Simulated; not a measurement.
**Bi₂Se₃: computed property card**

Bi₂Se₃:
```
CELL_PARAMETERS angstrom
      2.07229     1.19644     9.47756
     -2.07229     1.19644     9.47756
      0.00000    -2.39288     9.47756
ATOMIC_POSITIONS crystal
  Bi 0.40090 0.40090 0.40090
  Bi 0.59910 0.59910 0.59910
  Se 0.00000 0.00000 0.00000
  Se 0.21047 0.21047 0.21047
  Se 0.78953 0.78953 0.78953
```

Space group R-3m (No. 166); conventional cell a = 4.1446 Å, b = 4.1446 Å, c = 28.4327 Å, α = 90.00°, β = 90.00°, γ = 120.00°.

Method: plane-wave PAW PBE+D3(BJ). The cell and atoms are relaxed at this level. Other levels are named where they apply.

### Cell and energy

| Item | Result |
|---|---|
| Volume per atom | 28.20 Å³ |
| Density | 7.71 g/cm³ |
| Formation energy from the elements (no fitted shifts) | -0.40 eV/atom |

### Electronic structure

| Quantity | Result |
|---|---|
| Band gap | 0.16 eV (direct) |
| Valence-band maximum | at Γ |
| Conduction-band minimum | at Γ |
| Electron effective mass | 0.094 mₑ (isotropic) |
| Hole effective mass | 0.092, 0.13, 0.13 mₑ (principal values) |

### Mechanics

| Property | Value |
|---|---|
| Bulk modulus (Birch–Murnaghan fit) | 355 kbar |
| Pressure derivative B′ | 12.1 |

Measured values beside these (the calculation is for a static lattice, so differences also hold thermal and zero-point effects unless the basis says static lattice):

| quantity | measured | PBE+D3(BJ) | basis and source |
|---|---|---|---|
| gap (eV) | 0.30 | 0.16 (no spin–orbit coupling) | temperature not stated; as given in Sudong Park, Byungki Ryu, Journal of the Korean Physical Society (2016), arXiv:1610.06451 |
| a (Å) | 4.143 | 4.145 | temperature not stated; as given in Xin Luo, Michael B. Sullivan, Su Ying Quek, Physical Review B (2012), arXiv:1308.1523 |
| c (Å) | 28.636 | 28.433 | temperature not stated; as given in Xin Luo, Michael B. Sullivan, Su Ying Quek, Physical Review B (2012), arXiv:1308.1523 |
| ΔH_f (eV/atom) | -0.29 | -0.40 | room temperature; 298 K; as given in Amanda Wang, Ryan Kingsbury, Matthew McDermott et al., Scientific Reports (2021), doi:10.1038/s41598-021-94550-5 |

The cell was relaxed with PBE+D3(BJ) under the symmetry of its start. The references are the lowest solids computed at this level, not always the standard phases. Spin–orbit coupling is left out wherever it is not named.

Potentials: the earlier of the program's two PAW sets.
